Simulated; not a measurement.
# AlO+ (triplet): wave-function methods side by side, 6-31G, part 2 of 2

Gaussian basis; 6-31G, core rule «outside noble gas», up to 6 orbitals frozen. The steps go on from the part before.

### 8 CCSDT(Q) on UHF

File in.yaml:

```yaml
crystal:
  periodic: [false, false, false]
  atoms:
    - {symbol: Al, position_ang: [0.000000, 0.000000, 0.000000]}
    - {symbol: O, position_ang: [0.000000, 0.000000, 1.620001]}
basis:
  gaussian: {orbitals: 6-31G}
total_charge: 1
magnetization: {spin_polarized: true, initial_magnetization: 2}
correlation: {method: ccsdt_q, electrons: outside_noble_gas}
```

Command:

```bash
dft run in.yaml --threads 1 --pin off --events-out ev --progress --plain --max-ram 2393MiB
```

The log of the run:

```text
Functional definition: HF
  name "HF"
  cite "Fock, Z. Phys. 61, 126 (1930) doi:10.1007/BF01340294"
  parent pbe
  exchange = exact_x
  correlation = 0
390 factors; integrals over basis functions are off by at most 9.7e-8 eV
mean field evaluation 1: about -8603.3312 eV, gradient 3.5e1 eV
mean field evaluation 2: about -8603.4581 eV, gradient 3.4e1 eV
mean field evaluation 4: about -8609.0606 eV, gradient 2.0e0 eV
mean field evaluation 8: about -8609.1881 eV, gradient 1.4e-1 eV
mean field evaluation 16: about -8609.1884 eV, gradient 3.0e-6 eV
mean field evaluation 32: about -8603.4972 eV, gradient 1.5e0 eV
mean field evaluation 64: about -8603.7150 eV, gradient 6.2e-4 eV
mean field evaluation 96: about -8608.6346 eV, gradient 6.8e0 eV
mean field evaluation 128: about -8608.0754 eV, gradient 7.7e-1 eV
mean field evaluation 160: about -8599.5903 eV, gradient 2.0e1 eV
mean field evaluation 192: about -8593.3384 eV, gradient 2.6e1 eV
mean field evaluation 224: about -8606.6661 eV, gradient 3.2e-4 eV
mean field evaluation 256: about -8603.9027 eV, gradient 5.0e-1 eV
mean field evaluation 288: about -8601.1632 eV, gradient 1.0e1 eV
mean field evaluation 320: about -8607.8511 eV, gradient 3.4e0 eV
mean field evaluation 352: about -8603.2899 eV, gradient 1.7e-2 eV
mean field evaluation 384: about -8602.4749 eV, gradient 8.1e0 eV
mean field evaluation 416: about -8601.4875 eV, gradient 6.2e-1 eV
mean field evaluation 448: about -8602.1040 eV, gradient 5.4e-1 eV
mean field evaluation 480: about -8601.2715 eV, gradient 3.2e0 eV
mean field evaluation 512: about -8603.3263 eV, gradient 3.3e0 eV
mean field evaluation 544: about -8603.3875 eV, gradient 2.3e0 eV
mean field evaluation 576: about -8609.0718 eV, gradient 1.6e0 eV
mean field evaluation 608: about -8609.1884 eV, gradient 1.2e-3 eV
mean field evaluation 640: about -8602.5441 eV, gradient 1.4e-1 eV
mean field evaluation 672: about -8603.0660 eV, gradient 2.3e0 eV
mean field -8609.18843601 eV, -316.3818395057 hartree, gradient 3.0e-6 eV, S^2 2.011596; 12 other end points of the search recorded, 0 dependent functions left out
determinant -8609.18843601 eV, -316.3818395057 hartree, with singles and doubles -8612.20365491 eV, -316.4926467568 hartree
determinant -8607.97125583 eV, -316.3371089593 hartree, with singles and doubles -8610.96076305 eV, -316.4469713233 hartree
determinant -8606.66610562 eV, -316.2891455736 hartree, with singles and doubles -8609.30693463 eV, -316.3861942499 hartree
determinant -8603.97991457 eV, -316.1904298732 hartree, with singles and doubles -8607.06128633 eV, -316.3036681970 hartree
determinant -8603.71499080 eV, -316.1806941044 hartree, with singles and doubles -8606.79504571 eV, -316.2938840346 hartree
6 core orbitals not correlated: weight in the atoms' cores, before any rotation towards them, 1.000 or more for the frozen orbitals, at most 0.000 for the correlated occupied ones
reference -8609.18843601 eV, -316.3818395057 hartree; 5, 3 occupied and 11, 13 virtual orbitals, 390 factors
second order -2.74592711 eV of doubles, -0.00000000 eV of singles
cycle   1  -2.80648236 eV  change   -6.1e-2 eV  update   8.4e-2
cycle   2  -2.96226509 eV  change   -1.6e-1 eV  update   4.6e-2
cycle   3  -3.09585596 eV  change   -1.3e-1 eV  update   2.7e-2
cycle   4  -3.11534218 eV  change   -1.9e-2 eV  update   1.1e-2
cycle   5  -3.11238225 eV  change    3.0e-3 eV  update   6.7e-3
cycle   6  -3.11402800 eV  change   -1.6e-3 eV  update   2.8e-3
cycle   7  -3.11822916 eV  change   -4.2e-3 eV  update   1.8e-3
cycle   8  -3.11786208 eV  change    3.7e-4 eV  update   8.3e-4
cycle   9  -3.11766383 eV  change    2.0e-4 eV  update   4.8e-4
cycle  10  -3.11806289 eV  change   -4.0e-4 eV  update   2.8e-4
cycle  11  -3.11811158 eV  change   -4.9e-5 eV  update   1.7e-4
cycle  12  -3.11813510 eV  change   -2.4e-5 eV  update   1.0e-4
cycle  13  -3.11817721 eV  change   -4.2e-5 eV  update   4.8e-5
cycle  14  -3.11816897 eV  change    8.2e-6 eV  update   1.9e-5
cycle  15  -3.11816574 eV  change    3.2e-6 eV  update   1.0e-5
cycle  16  -3.11817262 eV  change   -6.9e-6 eV  update   6.0e-6
cycle  17  -3.11817487 eV  change   -2.2e-6 eV  update   3.3e-6
cycle  18  -3.11817658 eV  change   -1.7e-6 eV  update   2.0e-6
cycle  19  -3.11817790 eV  change   -1.3e-6 eV  update   1.1e-6
cycle  20  -3.11817761 eV  change    2.9e-7 eV  update   6.2e-7
perturbative correction -0.00951240 eV, -0.0003495742 hartree
Total energy: -8612.31612602 eV, -316.4967799936 hartree
```

Run time: 3.1 s. Hardware: 1 thread of Arm Neoverse V1, shared host.

From the report: ⟨S²⟩ of the determinant 2.012 (pure triplet: 2.00); correlation -3.1277 eV; T1 0.029; largest double amplitude 0.06.

### 9 CISDTQ

File in.yaml:

```yaml
crystal:
  periodic: [false, false, false]
  atoms:
    - {symbol: Al, position_ang: [0.000000, 0.000000, 0.000000]}
    - {symbol: O, position_ang: [0.000000, 0.000000, 1.620001]}
basis:
  gaussian: {orbitals: 6-31G}
total_charge: 1
magnetization: {spin_polarized: false, initial_magnetization: 2}
correlation: {active_space: {ras: {orbitals: [3, 2, 11], electrons: 8, max_holes: 4, max_particles: 4}, fixed_orbitals: true}}
```

Launched as before.

The log of the run:

```text
Functional definition: HF
  name "HF"
  cite "Fock, Z. Phys. 61, 126 (1930) doi:10.1007/BF01340294"
  parent pbe
  exchange = exact_x
  correlation = 0
214 factors; integrals over basis functions are off by at most 1.3e-4 eV
mean field evaluation 1: about -8603.4550 eV, gradient 4.6e1 eV
mean field evaluation 2: about -8603.5542 eV, gradient 4.5e1 eV
mean field evaluation 4: about -8608.6801 eV, gradient 7.6e0 eV
mean field evaluation 8: about -8609.1061 eV, gradient 1.2e0 eV
mean field evaluation 16: about -8609.1155 eV, gradient 1.7e-6 eV
mean field evaluation 32: about -8609.1155 eV, gradient 2.3e-4 eV
mean field evaluation 64: about -8604.3723 eV, gradient 1.7e1 eV
mean field -8609.11549453 eV, -316.3791589559 hartree, gradient 1.7e-6 eV, S^2 2.000000; 8 other end points of the search recorded, 0 dependent functions left out
reference -8609.11549453 eV, -316.3791589559 hartree; 11, 9 occupied and 11, 13 virtual orbitals, 214 factors
state -8612.30630464 eV, -316.4964190646 hartree
Total energy: -8612.30630464 eV, -316.4964190646 hartree
```

Run time: 2.2 s. Hardware: 1 thread of Arm Neoverse V1, shared host.

From the report: 142,600 determinants.

### 10 CCSDTQ on ROHF

Edit in.yaml of step 9 so:

```diff
@@ -9,2 +9,2 @@
 magnetization: {spin_polarized: false, initial_magnetization: 2}
-correlation: {active_space: {ras: {orbitals: [3, 2, 11], electrons: 8, max_holes: 4, max_particles: 4}, fixed_orbitals: true}}
+correlation: {method: ccsdtq, electrons: outside_noble_gas}
```

Same command.

The log of the run:

```text
Functional definition: HF
  name "HF"
  cite "Fock, Z. Phys. 61, 126 (1930) doi:10.1007/BF01340294"
  parent pbe
  exchange = exact_x
  correlation = 0
390 factors; integrals over basis functions are off by at most 9.7e-8 eV
mean field evaluation 1: about -8603.4456 eV, gradient 4.6e1 eV
mean field evaluation 2: about -8603.5501 eV, gradient 4.5e1 eV
mean field evaluation 4: about -8608.6779 eV, gradient 7.6e0 eV
mean field evaluation 8: about -8609.1062 eV, gradient 1.2e0 eV
mean field evaluation 16: about -8609.1157 eV, gradient 1.8e-6 eV
mean field evaluation 32: about -8606.5963 eV, gradient 8.5e-3 eV
mean field evaluation 64: about -8609.0169 eV, gradient 1.3e0 eV
mean field evaluation 96: about -8606.1134 eV, gradient 1.3e1 eV
mean field evaluation 128: about -8607.9414 eV, gradient 9.9e-4 eV
mean field evaluation 160: about -8603.8345 eV, gradient 1.1e1 eV
mean field evaluation 192: about -8609.1157 eV, gradient 1.9e-4 eV
mean field evaluation 224: about -8609.1157 eV, gradient 1.6e-2 eV
mean field evaluation 256: about -8599.6401 eV, gradient 1.0e0 eV
mean field evaluation 288: about -8602.0887 eV, gradient 1.6e-1 eV
mean field evaluation 320: about -8606.5262 eV, gradient 6.6e-1 eV
mean field -8609.11570859 eV, -316.3791668224 hartree, gradient 1.8e-6 eV, S^2 2.000000; 9 other end points of the search recorded, 0 dependent functions left out
mean field evaluation 352: about -8606.5540 eV, gradient 2.5e0 eV
mean field evaluation 384: about -8608.9397 eV, gradient 3.3e0 eV
determinant -8609.11570859 eV, -316.3791668224 hartree, with singles and doubles -8612.19753675 eV, -316.4924219184 hartree
determinant -8607.94136735 eV, -316.3360105780 hartree, with singles and doubles -8610.95925969 eV, -316.4469160759 hartree
determinant -8606.59634360 eV, -316.2865818669 hartree, with singles and doubles -8609.30526588 eV, -316.3861329245 hartree
6 core orbitals not correlated: weight in the atoms' cores, before any rotation towards them, 1.000 or more for the frozen orbitals, at most 0.000 for the correlated occupied ones
reference -8609.11570859 eV, -316.3791668224 hartree; 5, 3 occupied and 11, 13 virtual orbitals, 390 factors
second order -2.77523083 eV of doubles, -0.02875277 eV of singles
cycle   1  -2.85224751 eV  change   -4.7e-2 eV  update   8.9e-2
cycle   2  -3.02419314 eV  change   -1.7e-1 eV  update   5.1e-2
cycle   3  -3.15945248 eV  change   -1.4e-1 eV  update   3.3e-2
cycle   4  -3.19132557 eV  change   -3.2e-2 eV  update   1.9e-2
cycle   5  -3.18829975 eV  change    3.0e-3 eV  update   1.2e-2
cycle   6  -3.19204124 eV  change   -3.7e-3 eV  update   8.1e-3
cycle   7  -3.19826371 eV  change   -6.2e-3 eV  update   4.0e-3
cycle   8  -3.19649061 eV  change    1.8e-3 eV  update   2.4e-3
cycle   9  -3.19587051 eV  change    6.2e-4 eV  update   9.1e-4
cycle  10  -3.19668846 eV  change   -8.2e-4 eV  update   7.8e-4
cycle  11  -3.19644391 eV  change    2.4e-4 eV  update   4.4e-4
cycle  12  -3.19656217 eV  change   -1.2e-4 eV  update   4.7e-4
cycle  13  -3.19670254 eV  change   -1.4e-4 eV  update   1.4e-4
cycle  14  -3.19666878 eV  change    3.4e-5 eV  update   7.9e-5
cycle  15  -3.19664563 eV  change    2.3e-5 eV  update   5.0e-5
cycle  16  -3.19664495 eV  change    6.8e-7 eV  update   1.6e-5
cycle  17  -3.19664648 eV  change   -1.5e-6 eV  update   1.7e-5
cycle  18  -3.19665194 eV  change   -5.5e-6 eV  update   1.0e-5
cycle  19  -3.19665679 eV  change   -4.8e-6 eV  update   7.3e-6
cycle  20  -3.19665945 eV  change   -2.7e-6 eV  update   2.5e-6
cycle  21  -3.19665878 eV  change    6.7e-7 eV  update   1.6e-6
cycle  22  -3.19665874 eV  change    3.8e-8 eV  update   7.1e-7
Total energy: -8612.31236733 eV, -316.4966418642 hartree
```

It took 20 s on 1 thread of Arm Neoverse V1, shared host.

From the report: correlation -3.1967 eV; T1 0.037; largest double amplitude 0.06.

### 11 CCSDTQ on UHF

Edit in.yaml of step 10 so:

```diff
@@ -8,3 +8,3 @@
 total_charge: 1
-magnetization: {spin_polarized: false, initial_magnetization: 2}
+magnetization: {spin_polarized: true, initial_magnetization: 2}
 correlation: {method: ccsdtq, electrons: outside_noble_gas}
```

Launched as before.

The log of the run:

```text
Functional definition: HF
  name "HF"
  cite "Fock, Z. Phys. 61, 126 (1930) doi:10.1007/BF01340294"
  parent pbe
  exchange = exact_x
  correlation = 0
390 factors; integrals over basis functions are off by at most 9.7e-8 eV
mean field evaluation 1: about -8603.3312 eV, gradient 3.5e1 eV
mean field evaluation 2: about -8603.4581 eV, gradient 3.4e1 eV
mean field evaluation 4: about -8609.0606 eV, gradient 2.0e0 eV
mean field evaluation 8: about -8609.1881 eV, gradient 1.4e-1 eV
mean field evaluation 16: about -8609.1884 eV, gradient 3.0e-6 eV
mean field evaluation 32: about -8603.4972 eV, gradient 1.5e0 eV
mean field evaluation 64: about -8603.7150 eV, gradient 6.2e-4 eV
mean field evaluation 96: about -8608.6346 eV, gradient 6.8e0 eV
mean field evaluation 128: about -8608.0754 eV, gradient 7.7e-1 eV
mean field evaluation 160: about -8599.5903 eV, gradient 2.0e1 eV
mean field evaluation 192: about -8593.3384 eV, gradient 2.6e1 eV
mean field evaluation 224: about -8606.6661 eV, gradient 3.2e-4 eV
mean field evaluation 256: about -8603.9027 eV, gradient 5.0e-1 eV
mean field evaluation 288: about -8601.1632 eV, gradient 1.0e1 eV
mean field evaluation 320: about -8607.8511 eV, gradient 3.4e0 eV
mean field evaluation 352: about -8603.2899 eV, gradient 1.7e-2 eV
mean field evaluation 384: about -8602.4749 eV, gradient 8.1e0 eV
mean field evaluation 416: about -8601.4875 eV, gradient 6.2e-1 eV
mean field evaluation 448: about -8602.1040 eV, gradient 5.4e-1 eV
mean field evaluation 480: about -8601.2715 eV, gradient 3.2e0 eV
mean field evaluation 512: about -8603.3263 eV, gradient 3.3e0 eV
mean field evaluation 544: about -8603.3875 eV, gradient 2.3e0 eV
mean field evaluation 576: about -8609.0718 eV, gradient 1.6e0 eV
mean field evaluation 608: about -8609.1884 eV, gradient 1.2e-3 eV
mean field evaluation 640: about -8602.5441 eV, gradient 1.4e-1 eV
mean field evaluation 672: about -8603.0660 eV, gradient 2.3e0 eV
mean field -8609.18843601 eV, -316.3818395057 hartree, gradient 3.0e-6 eV, S^2 2.011596; 12 other end points of the search recorded, 0 dependent functions left out
determinant -8609.18843601 eV, -316.3818395057 hartree, with singles and doubles -8612.20365491 eV, -316.4926467568 hartree
determinant -8607.97125583 eV, -316.3371089593 hartree, with singles and doubles -8610.96076305 eV, -316.4469713233 hartree
determinant -8606.66610562 eV, -316.2891455736 hartree, with singles and doubles -8609.30693463 eV, -316.3861942499 hartree
determinant -8603.97991457 eV, -316.1904298732 hartree, with singles and doubles -8607.06128633 eV, -316.3036681970 hartree
determinant -8603.71499080 eV, -316.1806941044 hartree, with singles and doubles -8606.79504571 eV, -316.2938840346 hartree
6 core orbitals not correlated: weight in the atoms' cores, before any rotation towards them, 1.000 or more for the frozen orbitals, at most 0.000 for the correlated occupied ones
reference -8609.18843601 eV, -316.3818395057 hartree; 5, 3 occupied and 11, 13 virtual orbitals, 390 factors
second order -2.74592711 eV of doubles, -0.00000000 eV of singles
cycle   1  -2.80648236 eV  change   -6.1e-2 eV  update   8.4e-2
cycle   2  -2.96933199 eV  change   -1.6e-1 eV  update   4.7e-2
cycle   3  -3.09604266 eV  change   -1.3e-1 eV  update   2.9e-2
cycle   4  -3.11947294 eV  change   -2.3e-2 eV  update   1.6e-2
cycle   5  -3.11714581 eV  change    2.3e-3 eV  update   9.0e-3
cycle   6  -3.12125694 eV  change   -4.1e-3 eV  update   6.9e-3
cycle   7  -3.12592557 eV  change   -4.7e-3 eV  update   3.9e-3
cycle   8  -3.12431112 eV  change    1.6e-3 eV  update   2.1e-3
cycle   9  -3.12388192 eV  change    4.3e-4 eV  update   9.8e-4
cycle  10  -3.12467623 eV  change   -7.9e-4 eV  update   7.3e-4
cycle  11  -3.12445237 eV  change    2.2e-4 eV  update   4.4e-4
cycle  12  -3.12463316 eV  change   -1.8e-4 eV  update   4.8e-4
cycle  13  -3.12476166 eV  change   -1.3e-4 eV  update   1.5e-4
cycle  14  -3.12472092 eV  change    4.1e-5 eV  update   8.7e-5
cycle  15  -3.12470383 eV  change    1.7e-5 eV  update   4.0e-5
cycle  16  -3.12470568 eV  change   -1.8e-6 eV  update   1.4e-5
cycle  17  -3.12470711 eV  change   -1.4e-6 eV  update   1.2e-5
cycle  18  -3.12471078 eV  change   -3.7e-6 eV  update   7.1e-6
cycle  19  -3.12471371 eV  change   -2.9e-6 eV  update   4.8e-6
cycle  20  -3.12471428 eV  change   -5.7e-7 eV  update   2.0e-6
cycle  21  -3.12471335 eV  change    9.2e-7 eV  update   1.6e-6
cycle  22  -3.12471288 eV  change    4.7e-7 eV  update   7.0e-7
cycle  23  -3.12471257 eV  change    3.2e-7 eV  update   7.2e-7
Total energy: -8612.31314857 eV, -316.4966705745 hartree
```

It took 20 s on 1 thread of Arm Neoverse V1, shared host.

From the report: ⟨S²⟩ of the determinant 2.012 (pure triplet: 2.00); correlation -3.1247 eV; T1 0.028; largest double amplitude 0.06.

### 12 Full CI

Edit in.yaml of step 11 so:

```diff
@@ -8,3 +8,3 @@
 total_charge: 1
-magnetization: {spin_polarized: true, initial_magnetization: 2}
-correlation: {method: ccsdtq, electrons: outside_noble_gas}
+magnetization: {spin_polarized: false, initial_magnetization: 2}
+correlation: {method: fci, electrons: outside_noble_gas}
```

Launched as before.

The log of the run:

```text
Functional definition: HF
  name "HF"
  cite "Fock, Z. Phys. 61, 126 (1930) doi:10.1007/BF01340294"
  parent pbe
  exchange = exact_x
  correlation = 0
390 factors; integrals over basis functions are off by at most 9.7e-8 eV
mean field evaluation 1: about -8603.4456 eV, gradient 4.6e1 eV
mean field evaluation 2: about -8603.5501 eV, gradient 4.5e1 eV
mean field evaluation 4: about -8608.6779 eV, gradient 7.6e0 eV
mean field evaluation 8: about -8609.1062 eV, gradient 1.2e0 eV
mean field evaluation 16: about -8609.1157 eV, gradient 1.8e-6 eV
mean field evaluation 32: about -8609.1157 eV, gradient 2.3e-4 eV
mean field evaluation 64: about -8606.5963 eV, gradient 8.5e-3 eV
mean field -8609.11570859 eV, -316.3791668224 hartree, gradient 1.8e-6 eV, S^2 2.000000; 8 other end points of the search recorded, 0 dependent functions left out
mean field evaluation 96: about -8606.5408 eV, gradient 2.5e1 eV
mean field evaluation 128: about -8607.9712 eV, gradient 2.5e-2 eV
determinant -8609.11570859 eV, -316.3791668224 hartree, with singles and doubles -8612.19746963 eV, -316.4924194519 hartree
determinant -8606.59634360 eV, -316.2865818669 hartree, with singles and doubles -8609.30509185 eV, -316.3861265289 hartree
6 core orbitals not correlated: weight in the atoms' cores, before any rotation towards them, 1.000 or more for the frozen orbitals, at most 0.000 for the correlated occupied ones
reference -8609.11570859 eV, -316.3791668224 hartree; 5, 3 occupied and 11, 13 virtual orbitals, 390 factors
state -8612.31170707 eV, -316.4966176003 hartree
Total energy: -8612.31170707 eV, -316.4966176003 hartree
```

Run time: 6.5 s. Hardware: 1 thread of Arm Neoverse V1, shared host.

From the report: 827,904 determinants, symmetry B2.

### 13 How many determinants matter

Natural occupations of the FCI state about the gap (report; correlated orbitals 1 to 10): 1.987, 1.961, 1.951, 1.000, 0.991, 0.038, 0.028, 0.019, 0.011, 0.007. The count of effectively unpaired electrons, Σ n²(2 − n)², is 2.03; a single determinant of this spin has 2.

### 14 Misses and costs

The yardstick is full CI for this spin, exact in this basis with these frozen cores. Rows without a time come out of other runs: HF, MP2 and CCSD of CCSD(T), CCSDT of CCSDT(Q). The times of RCCSD(T), UCCSD(T) include forces.

Differences are taken before rounding.

| method | energy from the lowest RHF (kcal/mol) | from FCI (kcal/mol) | time |
| --- | --- | --- | --- |
| RHF | 0.00 | +73.71 |  |
| UHF | -1.68 | +72.03 |  |
| RMP2 | -64.66 | +9.05 |  |
| UMP2 | -65.00 | +8.71 |  |
| CISD | -69.06 | +4.64 | 0.69 s |
| RCCSD | -71.14 | +2.57 |  |
| UCCSD | -71.26 | +2.45 |  |
| RCCSD(T) | -73.20 | +0.51 | 0.81 s |
| UCCSD(T) | -73.19 | +0.52 | 1.1 s |
| BCCD(T) | -73.14 | +0.57 | 0.78 s |
| RCCSDT | -73.57 | +0.14 |  |
| UCCSDT | -73.59 | +0.12 |  |
| CISDTQ | -73.58 | +0.12 | 2.2 s |
| RCCSDT(Q) | -73.69 | +0.02 | 3.1 s |
| UCCSDT(Q) | -73.81 | -0.10 | 3.1 s |
| RCCSDTQ | -73.72 | -0.02 | 20 s |
| UCCSDTQ | -73.74 | -0.03 | 20 s |
| FCI | -73.71 | 0 | 6.5 s |

Among the levels timed on like hardware and quicker than the yardstick, those that no quicker one beats, quickest first: CISD (0.69 s, +4.64 kcal/mol); BCCD(T) (0.78 s, +0.57 kcal/mol); RCCSD(T) (0.81 s, +0.51 kcal/mol); CISDTQ (2.2 s, +0.12 kcal/mol); RCCSDT(Q) (3.1 s, +0.02 kcal/mol).

### 15 Results

The summary covers parts 1 to 2.

```
                         quantity                                                                                        value
         FCI below the RHF energy                                                                                   -3.1962 eV
                    RMP2 from FCI                                                                               +9.05 kcal/mol
                    UMP2 from FCI                                                                               +8.71 kcal/mol
                   RCCSD from FCI                                                                               +2.57 kcal/mol
                RCCSD(T) from FCI                                                                               +0.51 kcal/mol
                UCCSD(T) from FCI                                                                               +0.52 kcal/mol
               RCCSDT(Q) from FCI                                                                               +0.02 kcal/mol
               UCCSDT(Q) from FCI                                                                               -0.10 kcal/mol
levels within 1 kcal/mol (43 meV)  RCCSD(T), UCCSD(T), BCCD(T), RCCSDT, UCCSDT, CISDTQ, RCCSDT(Q), UCCSDT(Q), RCCSDTQ, UCCSDTQ
                    T1 diagnostic                                                                                        0.038
   effectively unpaired electrons                                                                                         2.03
```

What this shows: RCCSD(T) misses by +0.51 kcal/mol, 0.7 % of the correlation energy. UCCSDT(Q) falls below full CI: unrestricted runs freeze a spin-polarised core, another one than full CI's, and coupled cluster isn't variational. One determinant dominates. These misses are within one basis, not against nature; the frozen cores of restricted and unrestricted runs differ, which can shift their rows.

RCCSDT(Q) reaches 0.02 kcal/mol from the reference in 3.1 s, where FCI took 6.5 s; the quickest level in the cost chart, CISD, takes 0.69 s and misses by 4.64 kcal/mol.
